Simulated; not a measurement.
One crystal and one scan (energy against volume) at two levels, PBEsol (plane waves to 420 eV, PAW, scalar-relativistic) and PBE (plane waves to 420 eV, PAW, scalar-relativistic), each from its own relaxed cell and on its own mesh. The cell shown is that of PBEsol.

MgO (rock salt)

```
MgO
1.0
    0.00000     2.10706     2.10706
    2.10706     0.00000     2.10706
    2.10706     2.10706     0.00000
Mg O
1 1
Direct
  0.00000   0.00000   0.00000
  0.50000   0.50000   0.50000
```

This relaxed cell (volume V₀) is scaled evenly in all directions, its shape held. Symmetry pins the atoms to their sites.

The energy includes the smearing's −TS. MgO was relaxed with its symmetry unable to fall. The relaxation of MgO began in P3_121 and ended in this group. The relaxation of MgO began in Pnma and ended in this group. Percentages come from the unrounded values.

Results of PBEsol:

Lattice constant a (Å): 4.214
Bulk modulus B₀ (third-order Birch-Murnaghan fit) (GPa): 157.4

Question: What does PBE give for the same quantities?

Answer: 
```tsv
quantity	PBE	PBEsol − PBE
Lattice constant a (Å)	4.254	-0.040 (-0.9 %)
Bulk modulus B₀ (third-order Birch-Murnaghan fit) (GPa)	149.0	+8.4 (+5.7 %)
```

PBEsol gives the higher value for: bulk modulus B₀. PBEsol gives the lower value for: lattice constant a. For the lattice constant a the reference is 4.189 Å (measured, corrected to the static lattice; as given in Daniel Mejia-Rodriguez, S. B. Trickey, Physical Review B (2018), arXiv:1807.09216): PBEsol lies nearer. For the bulk modulus B₀ the reference is 169.8 GPa (measured, corrected to the static lattice; as given in Daniel Mejia-Rodriguez, S. B. Trickey, Physical Review B (2018), arXiv:1807.09216): both lie below it, PBEsol nearer. 

(A scan under strain: stresses follow from slopes of the energy per volume, elastic moduli from its curvatures.)
